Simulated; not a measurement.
For zinc-blende InAs, PBEsol (plane waves, PAW) gives:

lattice constant a: 6.087 Å
bulk modulus B0: 55.7 GPa
band gap at the measured cell: 0.00 eV
enthalpy of formation: -0.198 eV/atom

### Question
What does Hartree–Fock (plane waves, PAW) give for the same quantities?

### Answer

- lattice constant a: 6.175 Å (goes up by 1.4 %)
- bulk modulus: 64.6 GPa (grows by 16 %)
- band gap at the measured cell: 5.96 eV (increases by 5.96 eV)
- formation enthalpy: -0.827 eV/atom (moves by -0.629 eV/atom)

For comparison: lattice constant a 6.047 Å (measured, static lattice: zero-point anharmonic expansion removed; as tabulated in Mejia-Rodriguez and Trickey (2018), arXiv:1807.09216); bulk modulus 58.6 GPa (measured, 0 K value with the zero-point phonon effect removed; as tabulated in Mejia-Rodriguez and Trickey (2018), arXiv:1807.09216); band gap 0.44 eV (measured, zero-point shift of 0.02 eV (the table's estimate, ZP (est)) added back here, E0, Γ; inputs from arXiv:2302.06325); formation enthalpy -0.31 eV/atom (measured, 298 K, not corrected to a static lattice; as tabulated in Zhang et al. (2018), doi:10.1038/s41524-018-0065-z).

Formation enthalpies are taken against body-centred tetragonal In and layered grey As, each relaxed at the same level. Hartree–Fock lacks dispersion: its As relaxes to nearly separate layers (42.6 Å³/atom) with a gap of 7.5 eV, and its formation enthalpy rests on that reference.

Changes are worked out from the printed values.

Unless a cell is named, each level is at its own relaxed cell (PBEsol 28.19, Hartree–Fock 29.43 Å³/atom).

Levels without +SOC leave out spin–orbit coupling, which shifts energies and cells of such heavy elements.

Levels without +SOC have no spin–orbit coupling; where heavier elements are present it shifts gaps, mostly down, and can invert bands. A gap of zero means that the bands touch or overlap. Density-functional gaps are differences of (generalised) Kohn–Sham levels.

The program's density-functional and Hartree–Fock values are scalar-relativistic unless marked +SOC, with PAW data made under PBE.
